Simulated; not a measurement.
NiI₂ in space group R-3m (No. 166; Ni on 3a, I on 6c), the unnamed program at the r²SCAN+D4 level (PAW), all energies at zero smearing, with the estimated change up to a 700 eV cutoff added, with one set of potentials and settings (totals compare only within such a set). Cell of 6 atoms (2 Ni, 4 I): -41805.897 eV.

| element | reference phase | E (eV/atom) |
|---|---|---|
| Ni | Fm-3m, 1 atoms in the cell, spin-polarised | -5845.4535 |
| I | Cmce, 4 atoms in the cell | -7528.2345 |

Formation energy per atom, worked out: (-41805.897 − 2×(-5845.4535) − 4×(-7528.2345))/6 = -0.342 eV/atom (-33 kJ per mol of atoms), at 0 K, without zero-point energy or fitted corrections.

Measured, for comparison: ΔH_f (eV/atom) -0.27 [room temperature; 298 K; as given in Amanda Wang, Ryan Kingsbury, Matthew McDermott et al., Scientific Reports (2021), doi:10.1038/s41598-021-94550-5] against -0.34. The calculation is for a static lattice.

The workflow started from a Materials Project entry (that database holds measured and hypothetical structures alike); the Crystallography Open Database files this formula in space group No. 166, but the cells were not matched. Whether it is the stable phase at ambient conditions was not checked. The cell was relaxed with r²SCAN+D4 under the symmetry of its start, as lowered by the spin order; whether a distortion lowers the energy is not shown. The final state is antiferromagnetic, chosen from 4 collinear starts compared on coarse meshes (ties went to the first, and starts can fall back to one state), not a proven ground state. Other orbital occupations within this spin state were not tried. No Hubbard U is applied. The references are the lowest solids computed at this level, not always the standard phases. Spin–orbit coupling is left out wherever it is not named.

Potentials: the earlier of the program's two PAW sets. The files were generated under PBE; for other functionals the program regenerates the frozen cores, and for LDA and PBEsol the local potential too.
